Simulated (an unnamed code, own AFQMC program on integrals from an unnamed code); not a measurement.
# CH₂Si (singlet): quantum Monte Carlo beside coupled cluster at scale of all distances = 2.430, cc-pVDZ

How near does AFQMC come to the top of the ladder for CH₂Si (singlet)?

Method: cc-pVDZ, frozen cores; program: unnamed code, Gaussian basis, and an in-house AFQMC program on its integrals; all values are calculated.

Plan: PBE (unrestricted); r2SCAN (unrestricted); PBE0 (unrestricted); B3LYP (unrestricted); wB97M-V (unrestricted); B2PLYP (unrestricted); CCSD(T) on RHF; Phaseless AFQMC, CISD trial on RHF; UHF; CCSD(T) on UHF; CCSDT(Q) on UHF; Phaseless AFQMC, CISD trial on UHF; Phaseless AFQMC, single-determinant trial on UHF.

8 further runs of the same task are left out: 8 that didn't finish.

### 1 What is computed

The geometry derives from a PBE0/def2-TZVP stationary point (not a proven minimum). All distances are scaled together.

4 atoms, charge 0, spin multiplicity 1.

Atoms are counted from 1 here; the program's logs count them from 0.

No contacts short enough for the rule that draws bonds.

As a file:

```
Si    0.0000    0.0000    1.1413
C     0.0000    0.0000   -3.1709
H     0.0000    3.0892    2.9919
H     0.0000   -3.0892    2.9919
```

### 2 PBE (unrestricted)

The input, in.yaml:

```yaml
crystal:
  periodic: [false, false, false]
  atoms:
    - {symbol: Si, position_ang: [0.000000, 0.000000, 1.141272]}
    - {symbol: C, position_ang: [0.000000, 0.000000, -3.170882]}
    - {symbol: H, position_ang: [0.000000, 3.089210, 2.991911]}
    - {symbol: H, position_ang: [0.000000, -3.089210, 2.991911]}
basis:
  gaussian: {orbitals: cc-pVDZ}
magnetization: {spin_polarized: true, initial_magnetization: 0}
hamiltonian: {xc: {name: PBE}}
output: {orbitals: {seedname: orbitals}}
```

Command:

```console
> dft run in.yaml --threads 1 --pin off --events-out ev --progress --plain --max-ram 1382MiB
```

Standard output (excerpt; [...] marks lines left out):

```text
Functional definition: PBE
  name "PBE"
  cite "Perdew, Burke & Ernzerhof, Phys. Rev. Lett. 77, 3865 (1996) doi:10.1103/PhysRevLett.77.3865"
  parent pbe
[...]
534 factors; their error is unknown
[...]
mean field -8925.65209202 eV, -328.0116643574 hartree, gradient 3.5e-6 eV, S^2 2.936028; 30 other end points of the search recorded, 0 dependent functions left out
reference -8925.65214119 eV, -328.0116661646 hartree; 11, 11 occupied and 31, 31 virtual orbitals, 534 factors
Total energy: -8925.65214119 eV, -328.0116661646 hartree
```

Wall time 39 s (1 thread of Arm Neoverse V2, shared host).

From the report: ⟨S²⟩ of the determinant 2.936 (pure singlet: 0.00). The determinant is far from a pure spin state, so its energy mixes those of several spin states (harmless only where they are near-degenerate, as at dissociation).

### 3 r2SCAN (unrestricted)

in.yaml, as its differences from that of step 2:

```diff
@@ -10,3 +10,2 @@
 magnetization: {spin_polarized: true, initial_magnetization: 0}
-hamiltonian: {xc: {name: PBE}}
-output: {orbitals: {seedname: orbitals}}
+hamiltonian: {xc: {name: r2SCAN}}
```

The command is unchanged.

Standard output (excerpt; [...] marks lines left out):

```text
Functional definition: r2SCAN
  name "r2SCAN"
  cite "Furness, Kaplan, Ning, Perdew & Sun, J. Phys. Chem. Lett. 11, 8208 (2020) doi:10.1021/acs.jpclett.0c02405"
  cite "Furness, Kaplan, Ning, Perdew & Sun, J. Phys. Chem. Lett. 11, 9248 (2020) doi:10.1021/acs.jpclett.0c03077"
  parent r2scan
[...]
534 factors; their error is unknown
[...]
mean field -8929.98911100 eV, -328.1710468651 hartree, gradient 4.7e-6 eV, S^2 2.906118; 32 other end points of the search recorded, 0 dependent functions left out
reference -8929.98912632 eV, -328.1710474284 hartree; 11, 11 occupied and 31, 31 virtual orbitals, 534 factors
Total energy: -8929.98912632 eV, -328.1710474284 hartree
```

It took 2 min on 1 thread of Arm Neoverse V2, shared host.

From the report: ⟨S²⟩ of the determinant 2.906 (pure singlet: 0.00). The determinant is far from a pure spin state, so its energy mixes those of several spin states (harmless only where they are near-degenerate, as at dissociation).

### 4 PBE0 (unrestricted)

in.yaml, as its differences from that of step 3:

```diff
@@ -10,2 +10,3 @@
 magnetization: {spin_polarized: true, initial_magnetization: 0}
-hamiltonian: {xc: {name: r2SCAN}}
+hamiltonian: {xc: {name: PBE0}}
+output: {orbitals: {seedname: orbitals}}
```

The command is unchanged.

Standard output (excerpt; [...] marks lines left out):

```text
Functional definition: PBE0
  name "PBE0"
  cite "Adamo & Barone, J. Chem. Phys. 110, 6158 (1999) doi:10.1063/1.478522"
  cite "Perdew, Burke & Ernzerhof, Phys. Rev. Lett. 77, 3865 (1996) doi:10.1103/PhysRevLett.77.3865"
  parent pbe
[...]
409 factors; integrals over basis functions are off by at most 4.1e-4 eV
[...]
mean field -8926.72569950 eV, -328.0511187046 hartree, gradient 5.0e-6 eV, S^2 2.956326; 29 other end points of the search recorded, 0 dependent functions left out
reference -8926.72573690 eV, -328.0511200792 hartree; 11, 11 occupied and 31, 31 virtual orbitals, 409 factors
Total energy: -8926.72573690 eV, -328.0511200792 hartree
```

Wall time 45 s (1 thread of Arm Neoverse V2, shared host).

From the report: ⟨S²⟩ of the determinant 2.956 (pure singlet: 0.00). The determinant is far from a pure spin state, so its energy mixes those of several spin states (harmless only where they are near-degenerate, as at dissociation).

### 5 B3LYP (unrestricted)

in.yaml, as its differences from that of step 4:

```diff
@@ -10,3 +10,2 @@
 magnetization: {spin_polarized: true, initial_magnetization: 0}
-hamiltonian: {xc: {name: PBE0}}
-output: {orbitals: {seedname: orbitals}}
+hamiltonian: {xc: {name: B3LYP}}
```

Launched as before.

Standard output (excerpt; [...] marks lines left out):

```text
Functional definition: B3LYP
  name "B3LYP"
  cite "Stephens, Devlin, Chabalowski & Frisch, J. Phys. Chem. 98, 11623 (1994) doi:10.1021/j100096a001"
  cite "Becke, Phys. Rev. A 38, 3098 (1988) doi:10.1103/PhysRevA.38.3098"
  cite "Lee, Yang & Parr, Phys. Rev. B 37, 785 (1988) doi:10.1103/PhysRevB.37.785"
  cite "Vosko, Wilk & Nusair, Can. J. Phys. 58, 1200 (1980) doi:10.1139/p80-159"
[...]
409 factors; integrals over basis functions are off by at most 4.1e-4 eV
[...]
mean field -8932.11159038 eV, -328.2490465438 hartree, gradient 6.6e-6 eV, S^2 2.894710; 34 other end points of the search recorded, 0 dependent functions left out
reference -8932.11190489 eV, -328.2490581017 hartree; 11, 11 occupied and 31, 31 virtual orbitals, 409 factors
Total energy: -8932.11190489 eV, -328.2490581017 hartree
```

It took 41 s on 1 thread of Arm Neoverse V2, shared host.

From the report: ⟨S²⟩ of the determinant 2.895 (pure singlet: 0.00). The determinant is far from a pure spin state, so its energy mixes those of several spin states (harmless only where they are near-degenerate, as at dissociation).

### 6 wB97M-V (unrestricted)

in.yaml, as its differences from that of step 5:

```diff
@@ -10,2 +10,3 @@
 magnetization: {spin_polarized: true, initial_magnetization: 0}
-hamiltonian: {xc: {name: B3LYP}}
+hamiltonian: {xc: {name: wB97M-V}}
+output: {orbitals: {seedname: orbitals}}
```

Launched as before.

Standard output (excerpt; [...] marks lines left out):

```text
Functional definition: wB97M-V
  name "wB97M-V"
  cite "Mardirossian & Head-Gordon, J. Chem. Phys. 144, 214110 (2016) doi:10.1063/1.4952647"
  cite "Becke, J. Chem. Phys. 107, 8554 (1997) doi:10.1063/1.475007"
  cite "Vydrov & Van Voorhis, J. Chem. Phys. 133, 244103 (2010) doi:10.1063/1.3521275"
  # Of w^i u^j: cxij and so on, Table III.
[...]
  gx(w, u) = 1 - cx + cx01*u + cx10*w
[...]
409 factors; integrals over basis functions are off by at most 4.1e-4 eV
142 factors; integrals over basis functions are off by at most 8.3e-5 eV
[...]
mean field -8930.13105213 eV, -328.1762631057 hartree, gradient 2.0e-6 eV, S^2 2.942578; 14 other end points of the search recorded, 0 dependent functions left out
reference -8930.13109595 eV, -328.1762647159 hartree; 11, 11 occupied and 31, 31 virtual orbitals, 409 factors
Total energy: -8930.13109595 eV, -328.1762647159 hartree
```

Wall time 96 s (1 thread of Arm Neoverse V2, shared host).

From the report: ⟨S²⟩ of the determinant 2.943 (pure singlet: 0.00). The determinant is far from a pure spin state, so its energy mixes those of several spin states (harmless only where they are near-degenerate, as at dissociation).

### 7 B2PLYP (unrestricted)

in.yaml, as its differences from that of step 6:

```diff
@@ -10,3 +10,3 @@
 magnetization: {spin_polarized: true, initial_magnetization: 0}
-hamiltonian: {xc: {name: wB97M-V}}
-output: {orbitals: {seedname: orbitals}}
+hamiltonian: {xc: {name: B2PLYP}}
+correlation: {electrons: outside_noble_gas}
```

Same command.

Standard output (excerpt; [...] marks lines left out):

```text
Functional definition: B2PLYP
  name "B2PLYP"
  cite "Grimme, J. Chem. Phys. 124, 034108 (2006) doi:10.1063/1.2148954"
  cite "Becke, Phys. Rev. A 38, 3098 (1988) doi:10.1103/PhysRevA.38.3098"
  cite "Lee, Yang & Parr, Phys. Rev. B 37, 785 (1988) doi:10.1103/PhysRevB.37.785"
[...]
409 factors; integrals over basis functions are off by at most 4.1e-4 eV
[...]
mean field -8926.14986568 eV, -328.0299572021 hartree, gradient 1.6e-8 eV, S^2 2.962131; 15 other end points of the search recorded, 0 dependent functions left out
6 core orbitals not correlated: weight in the atoms' cores, before any rotation towards them, 1.000 or more for the frozen orbitals, at most 0.000 for the correlated occupied ones
reference -8926.15006501 eV, -328.0299645272 hartree; 5, 5 occupied and 31, 31 virtual orbitals, 409 factors
second order -3.38517028 eV of doubles, -0.00000000 eV of singles
Total energy: -8927.06406098 eV, -328.0635532598 hartree
```

It took 31 s on 1 thread of Arm Neoverse V2, shared host.

From the report: ⟨S²⟩ of the determinant 2.962 (pure singlet: 0.00). The determinant is far from a pure spin state, so its energy mixes those of several spin states (harmless only where they are near-degenerate, as at dissociation).

### 8 CCSD(T) on RHF

in.yaml, as its differences from that of step 7:

```diff
@@ -9,4 +9,3 @@
   gaussian: {orbitals: cc-pVDZ}
-magnetization: {spin_polarized: true, initial_magnetization: 0}
-hamiltonian: {xc: {name: B2PLYP}}
-correlation: {electrons: outside_noble_gas}
+magnetization: {spin_polarized: false}
+correlation: {method: ccsd_t, electrons: outside_noble_gas, hamiltonian_folder: ham}
```

The command is unchanged.

Standard output (excerpt; [...] marks lines left out):

```text
Functional definition: HF
  name "HF"
  cite "Fock, Z. Phys. 61, 126 (1930) doi:10.1007/BF01340294"
  parent pbe
[...]
409 factors; integrals over basis functions are off by at most 4.1e-4 eV
[...]
mean field -8904.44580286 eV, -327.2323476050 hartree, gradient 9.4e-7 eV, S^2 0.000000; 35 other end points of the search recorded, 0 dependent functions left out; unrestricted orbitals would lower it
[...]
determinant -8904.44580286 eV, -327.2323476050 hartree, with singles and doubles -8913.97227507 eV, -327.5824390013 hartree
[...]
second order -6.27828332 eV of doubles, -0.00000000 eV of singles
cycle   1  -7.22501528 eV  change    -1.7e0 eV  update   2.8e-1
[...]
cycle  33  -10.15903884 eV  change    5.6e-6 eV  update   1.1e-6
perturbative correction -1.06032812 eV, -0.0389663395 hartree
WARN: these amplitudes may be one of several solutions (largest doubles amplitude 0.58, level shift 1.45 eV)
WARN: in the space of 8 natural orbitals, full CI finds another state of this spin 1.109 eV below this run's state, or below the method's energy where it doesn't find this run's state
Total energy: -8915.58031656 eV, -327.6415334363 hartree
```

Wall time 8 s (1 thread of Arm Neoverse V2, shared host).

From the report: correlation -11.2194 eV; T1 0.095; largest double amplitude 0.58. The report flags that the cluster equations may have other roots.

This run also writes the integrals to the folder ham.

### 9 Phaseless AFQMC, CISD trial on RHF

It reads the integrals that the CCSD(T) run on this determinant wrote.

Command:

```console
> afqmc ham --method phaseless --trial cisd --walkers 60 --populations 1 --least-time 40 --time-step 0.005 --steps-per-block 50 --equilibration-blocks 40 --max-blocks 300 --target-error 0.00076 --factor-cut 1e-05 --seed 4077 --release-times 0.24,0.51,0.99,1.62,2.4 --release-step 0.03 --release-every 4 --taylor-order 6
```

Standard output:

```text
orbitals 36  electrons 5 5  factors 194 of 409
reference energy -327.22922931 Eh
CCSD correlation -0.37333653 Eh in 31 cycles, weight of the determinant in the CISD state 0.3683
energy of the start -327.602566 Eh
 block  time / (1/Eh)  mean weight  energy / Eh
     1     0.250  0.9994  -327.587389
     2     0.500  1.0020  -327.581745
     3     0.750  1.0014  -327.579420
     4     1.000  0.9990  -327.578603
     5     1.250  0.9988  -327.578070
     6     1.500  1.0012  -327.577304
     7     1.750  1.0009  -327.580442
     8     2.000  1.0003  -327.580146
     9     2.250  0.9979  -327.580284
    10     2.500  0.9998  -327.577177
    17     4.250  0.9978  -327.586166
    25     6.250  1.0003  -327.561152
    33     8.250  0.9996  -327.648715
    41    10.250  1.0009  -327.621664
    49    12.250  1.0016  -327.587912
    57    14.250  0.9919  -327.555012
    65    16.250  0.9994  -327.607093
    73    18.250  1.0026  -327.565093
    81    20.250  0.9983  -327.580153
    89    22.250  0.9995  -327.585018
    97    24.250  0.9960  -327.550837
   105    26.250  1.0001  -327.567846
   113    28.250  0.9976  -327.623971
   121    30.250  0.9996  -327.570914
   129    32.250  1.0028  -327.572661
   137    34.250  1.0018  -327.611486
   145    36.250  0.9984  -327.601751
   153    38.250  1.0038  -327.576691
   161    40.250  1.0001  -327.544025
   169    42.250  1.0014  -327.566593
   177    44.250  1.0024  -327.577809
   185    46.250  0.9974  -327.584476
   193    48.250  0.9986  -327.546987
   201    50.250  0.9983  -327.584593
   209    52.250  0.9991  -327.598335
   217    54.250  1.0012  -327.574657
   225    56.250  0.9995  -327.580339
   233    58.250  0.9985  -327.583167
   241    60.250  1.0011  -327.564483
   249    62.250  1.0010  -327.578583
   257    64.250  0.9995  -327.565976
   265    66.250  1.0058  -327.596474
   273    68.250  1.0016  -327.558228
   281    70.250  0.9983  -327.588110
   289    72.250  1.0030  -327.550971
   297    74.250  0.9996  -327.611323
   305    76.250  1.0014  -327.570541
   313    78.250  0.9977  -327.565334
   321    80.250  1.0004  -327.577253
   329    82.250  1.0000  -327.590418
   337    84.250  0.9998  -327.579207
blocks merged  error / Eh  count
     1  0.001339  300
     2  0.001597  150
     4  0.001782  75
     8  0.001832  37
    16  0.001859  18
    32  0.001904  9
released: time / (1/Eh)  energy / Eh  error  mean overlap
  0.24  -327.582831  0.003226  0.9887
  0.51  -327.585210  0.003747  0.9902
  0.99  -327.589950  0.006049  0.9964
  1.62  -327.595778  0.008734  1.0345
  2.40  -327.600989  0.010273  0.9893
energy -327.579913 +/- 0.001859 Eh
```

Energy -8913.9035 ± 0.0506 eV. Caveats: constraint bias not in the error; error above the target; lower state; other roots.

### 10 UHF

in.yaml, as its differences from that of step 8:

```diff
@@ -9,3 +9,4 @@
   gaussian: {orbitals: cc-pVDZ}
-magnetization: {spin_polarized: false}
-correlation: {method: ccsd_t, electrons: outside_noble_gas, hamiltonian_folder: ham}
+magnetization: {spin_polarized: true, initial_magnetization: 0}
+hamiltonian: {xc: hf}
+output: {orbitals: {seedname: orbitals}}
```

Command:

```console
> dft run in.yaml --threads 1 --pin off --events-out ev --progress --plain --max-ram 1382MiB
```

Standard output (excerpt; [...] marks lines left out):

```text
Functional definition: HF
  name "HF"
  cite "Fock, Z. Phys. 61, 126 (1930) doi:10.1007/BF01340294"
  parent pbe
[...]
409 factors; integrals over basis functions are off by at most 4.1e-4 eV
[...]
mean field -8912.71644706 eV, -327.5362881732 hartree, gradient 6.0e-6 eV, S^2 2.996535; 17 other end points of the search recorded, 0 dependent functions left out
reference -8912.71644706 eV, -327.5362881732 hartree; 11, 11 occupied and 31, 31 virtual orbitals, 409 factors
Total energy: -8912.71644706 eV, -327.5362881732 hartree
```

Run time: 4.1 s. Hardware: 1 thread of Arm Neoverse V2, shared host.

From the report: ⟨S²⟩ of the determinant 2.997 (pure singlet: 0.00). The determinant is far from a pure spin state, so its energy mixes those of several spin states (harmless only where they are near-degenerate, as at dissociation).

### 11 CCSD(T) on UHF

in.yaml, as its differences from that of step 10:

```diff
@@ -10,3 +10,2 @@
 magnetization: {spin_polarized: true, initial_magnetization: 0}
-hamiltonian: {xc: hf}
-output: {orbitals: {seedname: orbitals}}
+correlation: {method: ccsd_t, electrons: outside_noble_gas, hamiltonian_folder: ham}
```

Launched as before.

Standard output (excerpt; [...] marks lines left out):

```text
Functional definition: HF
  name "HF"
  cite "Fock, Z. Phys. 61, 126 (1930) doi:10.1007/BF01340294"
  parent pbe
[...]
409 factors; integrals over basis functions are off by at most 4.1e-4 eV
[...]
mean field -8912.71644706 eV, -327.5362881732 hartree, gradient 3.3e-9 eV, S^2 2.996535; 90 other end points of the search recorded, 0 dependent functions left out
[...]
6 core orbitals not correlated: weight in the atoms' cores, before any rotation towards them, 1.000 or more for the frozen orbitals, at most 0.000 for the correlated occupied ones
reference -8912.71644706 eV, -327.5362881732 hartree; 5, 5 occupied and 31, 31 virtual orbitals, 409 factors
second order -2.65276110 eV of doubles, -0.00000000 eV of singles
cycle   1  -3.75281158 eV  change   -5.2e-7 eV  update   9.2e-6
perturbative correction -0.05579031 eV, -0.0020502561 hartree
Total energy: -8916.52504895 eV, -327.6762517111 hartree
```

Wall time 62 s (1 thread of Arm Neoverse V2, shared host).

From the report: ⟨S²⟩ of the determinant 2.997 (pure singlet: 0.00); correlation -3.8086 eV; T1 0.014; largest double amplitude 0.11. The determinant is far from a pure spin state, so its energy mixes those of several spin states (harmless only where they are near-degenerate, as at dissociation).

This run also writes the integrals to the folder ham.

[end of part 1 of 3]
